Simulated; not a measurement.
According to HSE06 in a plane-wave PAW code, CsCl in the CsCl type structure (Pm-3m) relaxes to a = 4.175 Å. Cs has 8 nearest neighbours from 3.62 Å (cubic); Cl has 8 nearest neighbours from 3.62 Å (cubic).

It is gapped at this level: 6.41 eV (direct). The valence maximum lies at Γ and the conduction minimum at Γ. Gap from HSE06 with spin–orbit coupling: 6.34 eV (at the special points and the edges found without it).

An equation-of-state fit gives a bulk modulus of 15.5 GPa. Bader charges are Cs +0.86, Cl -0.86 e.

Measured, for comparison: B₀ (GPa) 18.2 [room temperature; as given in arXiv:1605.08080] against 15.5. The calculation is for a static lattice.

The HSE06 relaxation kept the symmetry of its start. The hybrid was solved on a coarse mesh, the path and, where they were found, the r²SCAN edge points; its band edges are the extreme levels among these. Scalar-relativistic: spin–orbit coupling is off unless named, which matters more the heavier the elements.

Potentials: the earlier of the program's two PAW sets. The files were generated under PBE; for other functionals the program regenerates the frozen cores, and for LDA and PBEsol the local potential too.
